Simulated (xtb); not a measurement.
xtb input (GFN1-xTB):

```bash
xtb mol.xyz --gfn 1 --sp --chrg -1 --uhf 0
```
mol.xyz:
```
11

C     -0.01757571     0.09245593     1.57136089
C     -0.00253030     0.02041354     0.22468106
H     -0.01957867    -0.94890930     1.97860204
C      0.00393210     1.27502722    -0.63260020
H     -0.00533690     2.15164792     0.01652705
H      0.89047130     1.33342414    -1.28748007
H     -0.86819721     1.32921117    -1.30690294
C      0.00994611    -1.24288159    -0.63099270
H      0.00510366    -2.13392940     0.00074878
H     -0.86054684    -1.30287082    -1.30779127
H      0.89545144    -1.29866425    -1.28839789
```

Output:

```
-----------------------------------------------------------
     |                   =====================                   |
     |                           x T B                           |
     |                   =====================                   |
     |                         S. Grimme                         |
     |          Mulliken Center for Theoretical Chemistry        |
     |                    University of Bonn                     |
      -----------------------------------------------------------

   xtb is free software: you can redistribute it and/or modify it under
   the terms of the GNU Lesser General Public License as published by
   the Free Software Foundation, either version 3 of the License, or
   (at your option) any later version.

   xtb is distributed in the hope that it will be useful,
   but WITHOUT ANY WARRANTY; without even the implied warranty of
   MERCHANTABILITY or FITNESS FOR A PARTICULAR PURPOSE.  See the
   GNU Lesser General Public License for more details.

   Cite this work as:
   * C. Bannwarth, E. Caldeweyher, S. Ehlert, A. Hansen, P. Pracht,
     J. Seibert, S. Spicher, S. Grimme, WIREs Comput. Mol. Sci., 2020, 11,
     e01493. DOI: 10.1002/wcms.1493

   for GFN2-xTB:
   * C. Bannwarth, S. Ehlert and S. Grimme., J. Chem. Theory Comput., 2019,
     15, 1652-1671. DOI: 10.1021/acs.jctc.8b01176
   for GFN1-xTB:
   * S. Grimme, C. Bannwarth, P. Shushkov, J. Chem. Theory Comput., 2017,
     13, 1989-2009. DOI: 10.1021/acs.jctc.7b00118
   for GFN0-xTB:
   * P. Pracht, E. Caldeweyher, S. Ehlert, S. Grimme, ChemRxiv, 2019, preprint.
     DOI: 10.26434/chemrxiv.8326202.v1
   for GFN-FF:
   * S. Spicher and S. Grimme, Angew. Chem. Int. Ed., 2020, 59, 15665-15673.
     DOI: 10.1002/anie.202004239

   for ALPB and GBSA implicit solvation:
   * S. Ehlert, M. Stahn, S. Spicher, S. Grimme, J. Chem. Theory Comput.,
     2021, 17, 4250-4261. DOI: 10.1021/acs.jctc.1c00471

   for ddCOSMO and CPCM-X implicit solvation:
   * M. Stahn, S. Ehlert, S. Grimme, J. Phys. Chem. A,
     2023, XX, XXXX-XXXX. DOI: 10.1021/acs.jpca.3c04382

   for DFT-D4:
   * E. Caldeweyher, C. Bannwarth and S. Grimme, J. Chem. Phys., 2017,
     147, 034112. DOI: 10.1063/1.4993215
   * E. Caldeweyher, S. Ehlert, A. Hansen, H. Neugebauer, S. Spicher,
     C. Bannwarth and S. Grimme, J. Chem. Phys., 2019, 150, 154122.
     DOI: 10.1063/1.5090222
   * E. Caldeweyher, J.-M. Mewes, S. Ehlert and S. Grimme, Phys. Chem. Chem. Phys.
     2020, 22, 8499-8512. DOI: 10.1039/D0CP00502A

   for sTDA-xTB:
   * S. Grimme and C. Bannwarth, J. Chem. Phys., 2016, 145, 054103.
     DOI: 10.1063/1.4959605

   in the mass-spec context:
   * V. Asgeirsson, C. Bauer and S. Grimme, Chem. Sci., 2017, 8, 4879.
[...]
 Dispersion                     ...        0 min,  0.000 sec (  0.682%)
 classical contributions        ...        0 min,  0.000 sec (  0.387%)
 integral evaluation            ...        0 min,  0.004 sec ( 25.005%)
 iterations                     ...        0 min,  0.004 sec ( 25.215%)
 molecular gradient             ...        0 min,  0.007 sec ( 44.349%)
 printout                       ...        0 min,  0.000 sec (  2.515%)

         :::::::::::::::::::::::::::::::::::::::::::::::::::::
         ::                     SUMMARY                     ::
         :::::::::::::::::::::::::::::::::::::::::::::::::::::
         :: total energy             -12.333640376905 Eh    ::
         :: gradient norm              0.042612017108 Eh/a0 ::
         :: HOMO-LUMO gap              3.766783664723 eV    ::
         ::.................................................::
         :: SCC energy               -12.503994345017 Eh    ::
         :: -> electrostatic           0.132986958015 Eh    ::
         :: repulsion energy           0.173435206583 Eh    ::
         :: dispersion energy         -0.003081238472 Eh    ::
         :: halogen bond corr.         0.000000000000 Eh    ::
         :: add. restraining           0.000000000000 Eh    ::
         :: total charge              -1.000000000000 e     ::
         :::::::::::::::::::::::::::::::::::::::::::::::::::::

           -------------------------------------------------
          |                Property Printout                |
           -------------------------------------------------

    * Orbital Energies and Occupations

         #    Occupation            Energy/Eh            Energy/eV
      -------------------------------------------------------------
         1        2.0000           -0.4332182             -11.7885
         2        2.0000           -0.4237224             -11.5301
         3        2.0000           -0.3594360              -9.7808
         4        2.0000           -0.3343471              -9.0980
         5        2.0000           -0.3317027              -9.0261
         6        2.0000           -0.3196996              -8.6995
         7        2.0000           -0.3088872              -8.4052
         8        2.0000           -0.2902241              -7.8974
         9        2.0000           -0.2630584              -7.1582
        10        2.0000           -0.2170236              -5.9055
        11        2.0000           -0.1514963              -4.1224
        12        2.0000           -0.1000054              -2.7213 (HOMO)
        13                          0.0384213               1.0455 (LUMO)
        14                          0.0592103               1.6112
        15                          0.0679885               1.8501
        16                          0.1105314               3.0077
        17                          0.1239978               3.3742
Note: The following floating-point exceptions are signalling: IEEE_DENORMAL
normal termination of xtb
        18                          0.1390300               3.7832
        19                          0.1404993               3.8232
        20                          0.2025692               5.5122
        21                          0.3378291               9.1928
        22                          0.3504153               9.5353
        23                          0.4194739              11.4145
       ...                                ...                  ...
        30                          0.8194737              22.2990
      -------------------------------------------------------------
                  HL-Gap            0.1384268 Eh            3.7668 eV
             Fermi-level           -0.0307920 Eh           -0.8379 eV

  Mulliken/CM5 charges         n(s)   n(p)   n(d)
     1C    -0.61877 -0.66622   1.352  3.267  0.000
     2C     0.00449 -0.01975   1.056  2.939  0.000
     3H    -0.04812  0.00263   1.048  0.000  0.000
     4C    -0.08684 -0.22855   1.005  3.081  0.000
     5H    -0.01547  0.03709   1.015  0.000  0.000
     6H    -0.03217  0.01806   1.032  0.000  0.000
     7H    -0.03217  0.01806   1.032  0.000  0.000
     8C    -0.09625 -0.23859   1.012  3.085  0.000
     9H    -0.01140  0.04041   1.011  0.000  0.000
    10H    -0.03165  0.01843   1.032  0.000  0.000
    11H    -0.03165  0.01843   1.032  0.000  0.000

Wiberg/Mayer (AO) data.
largest (>0.10) Wiberg bond orders for each atom

 ---------------------------------------------------------------------------
     #   Z sym  total        # sym  WBO       # sym  WBO       # sym  WBO
 ---------------------------------------------------------------------------
     1   6 C    3.139 --     2 C    1.961     3 H    1.009
     2   6 C    3.931 --     1 C    1.961     4 C    0.985     8 C    0.965
     3   1 H    1.042 --     1 C    1.009
     4   6 C    3.976 --     5 H    0.986     2 C    0.985     6 H    0.981
                             7 H    0.981
     5   1 H    1.041 --     4 C    0.986
     6   1 H    1.016 --     4 C    0.981
     7   1 H    1.016 --     4 C    0.981
     8   6 C    3.971 --     9 H    0.986    11 H    0.981    10 H    0.981
                             2 C    0.965
     9   1 H    1.025 --     8 C    0.986
    10   1 H    1.016 --     8 C    0.981
    11   1 H    1.016 --     8 C    0.981
 ---------------------------------------------------------------------------

Topologies differ in total number of bonds
Writing topology from bond orders to xtbtopo.mol

 dipole moment from electron density (au)
     X       Y       Z
   0.0265  -0.6017  -2.2672  total (Debye):    5.963

           -------------------------------------------------
          | TOTAL ENERGY              -12.333640376905 Eh   |
          | GRADIENT NORM               0.042612017108 Eh/α |
          | HOMO-LUMO GAP               3.766783664723 eV   |
           -------------------------------------------------

------------------------------------------------------------------------
------------------------------------------------------------------------
 total:
 SCF:
```
